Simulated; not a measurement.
System: rock-salt ScN. Method: PBEsol-D3(BJ) (plane waves, PAW).

Settings: plane-wave cutoff 520 eV, 14×14×14 k mesh, Fermi–Dirac smearing 0.01 eV, scalar-relativistic PAW data made under PBE.

Equation-of-state points:

```tsv
V (Å³/atom)	E − E_lowest (meV/atom)	P (GPa)
10.219	30.33	15.69
10.437	13.02	9.93
10.654	3.14	4.72
10.872	0.00	-0.01
11.089	2.96	-4.28
11.306	11.43	-8.14
11.524	24.88	-11.62
```

Q: Estimate the bulk modulus from the pressures at 10.654 and 11.089 Å³/atom, and compare it with a fit to all energies.

A: B = −V dP/dV. Between V = 10.654 and 11.089 Å³/atom, dP/dV = (-4.28 − (4.72))/(11.089 − 10.654) = -20.7 GPa per Å³/atom; at the midpoint 10.872 Å³/atom this gives B ≈ 225 GPa. The third-order Birch–Murnaghan fit gives V0 = 10.871 Å³/atom, B0 = 224 GPa, B′ = 4.0, which lies within 1 % of that estimate.

Measured, for comparison: equilibrium volume per atom 11.40 Å³/atom (room temperature, no zero-point or thermal correction; as tabulated in Ekuma et al. (2012), arXiv:1206.4277). Computed (rounded) less measured: equilibrium volume per atom -4.6 %.

Note: the gap of the solid is closed in this run; this level leaves the solid without a gap, although one is measured.

Computed values are for the static lattice.
